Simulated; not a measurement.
System: chalcopyrite CuGaS2. Method: PBE (plane waves, PAW).

Numerical settings: plane-wave cutoff 520 eV, 10×10×10 k mesh, Fermi–Dirac smearing 0.01 eV, no spin polarisation, scalar-relativistic PAW data made under PBE.

Shape and atoms are relaxed at each volume.

The direct gap at Γ against volume; x = 100 ln(V/19.177 Å³). One gap is withheld.

| V (Å³/atom) | x | gap (eV) |
|---|---|---|
| 18.410 | -4.08 | ? |
| 18.793 | -2.02 | 0.748 |
| 19.177 | 0.00 | 0.649 |
| 19.560 | 1.98 | 0.555 |
| 19.944 | 3.92 | 0.466 |

Task: Fit a straight line to the rows shown, give the volume deformation potential and predict the withheld gap.

Result: Means of the 4 rows: x̄ = 0.970, ȳ = 0.6045 eV. Σ(x − x̄)(y − ȳ) = -0.9308 and Σ(x − x̄)² = 19.604, so the slope is -0.0475 eV per unit of x, and dE_g/d ln V = 100 × (-0.0475) eV. At x = -4.08: 0.6045 + (-0.0475) × (-4.08 − (0.970)) = 0.844 eV. The run gives 0.852 eV, 0.008 eV above the line, as the curve bends the same way over all rows.

Measured, for comparison: band gap 2.5 eV (temperature not stated, no zero-point or thermal correction, direct or pseudo-direct at Γ; as tabulated in Ghosh et al. (2024), arXiv:2401.16805).

Spin–orbit coupling is not included.

The program is a code for electronic structure.
